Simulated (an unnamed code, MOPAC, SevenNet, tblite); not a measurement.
## Wurtzite CdS: properties by level of theory

Reference values: lattice constant a 4.136 Å (measured, temperature not stated, no zero-point or thermal correction; as tabulated in Biswas et al. (2022), arXiv:2106.08875); lattice parameter c 6.714 Å (measured, temperature not stated, not corrected to a static lattice; as tabulated in Biswas et al. (2022), arXiv:2106.08875).

```tsv
level (code)	lattice constant a (Å)	lattice parameter c (Å)
GFN1-xTB (tblite)	4.264	6.908
GFN2-xTB (tblite)	4.296	6.935
PM7 semi-empirical Hartree-Fock (MOPAC) (MOPAC)	4.189	6.794
SevenNet-0 (SevenNet)	(withheld)	6.863
rVV10 (unnamed code)	(withheld)	6.850
PBE0 (unnamed code)	4.166	6.769
```

**Question.** Complete the blanks.

**Answer.** 
- SevenNet-0 (SevenNet), lattice constant a (Å): 4.205
- rVV10 (unnamed code), lattice constant a (Å): 4.198

Differences from the reference values (errors of the level alone only where the reference is corrected to a static lattice):

```tsv
level	lattice constant a (%)	lattice parameter c (%)
GFN1-xTB	+3.09	+2.89
GFN2-xTB	+3.87	+3.29
PM7 semi-empirical Hartree-Fock (MOPAC)	+1.28	+1.19
SevenNet-0	+1.67	+2.22
rVV10	+1.50	+2.03
PBE0	+0.73	+0.82
```

Nearest: lattice constant a, not ranked (reference at room or unstated temperature); lattice parameter c, not ranked (reference at room or unstated temperature).

Machine-learned potentials (SevenNet-0) are trained on DFT data, which may include these solids.

Caveats: the method was fitted mainly to molecules (GFN1-xTB, GFN2-xTB, PM7 semi-empirical Hartree-Fock (MOPAC)); the run uses a supercell at the zone centre in place of a k mesh (GFN1-xTB, GFN2-xTB, PM7 semi-empirical Hartree-Fock (MOPAC)); this level closes the gap of the solid (GFN1-xTB). The unnamed code's density-functional and Hartree–Fock values are scalar-relativistic unless marked +SOC, with PAW data made under PBE.

Differences are worked out from the printed values.

The computed numbers hold no vibrational or temperature effects.
